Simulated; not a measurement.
In DFT-PBE with PAW potentials, Ir in the fcc (Cu type) structure (Fm-3m) relaxes to a = 3.871 Å. Ir has 12 nearest neighbours from 2.74 Å (cuboctahedral).

Electronic character: metallic (no gap).

The bulk modulus is 347 GPa. The relaxed-ion elastic constants in GPa are C11 = 585, C12 = 229, C44 = 256. The elastic constants imply a Debye temperature near 429 K.

Measured, for comparison: a (Å) 3.831 [static lattice; 0 K; as given in Daniel Mejia-Rodriguez, S. B. Trickey, Physical review. B. (2018), arXiv:1807.09216] against 3.871; B₀ (GPa) 365 [static lattice; 0 K; as given in H. Levämäki, M. P. J. Punkkinen, K. Kokko et al., Physical Review B (2014), arXiv:1402.3671] against 347; C11 (GPa) 590 [temperature not stated; as given in Michael J. Mehl, Dimitrios A. Papaconstantopoulos, Physical review. B, Condensed matter (1996), arXiv:mtrl-th/9602003] against 585. The calculation is for a static lattice.

The cell was relaxed with PBE under the symmetry of its start. The run is not spin-polarised. As this level gives no gap, shear constants depend on the k-mesh and smearing (Fermi–Dirac, 0.1 eV here). Scalar-relativistic: spin–orbit coupling is off unless named, which matters more the heavier the elements.

Potentials: the later of the program's two PAW sets.
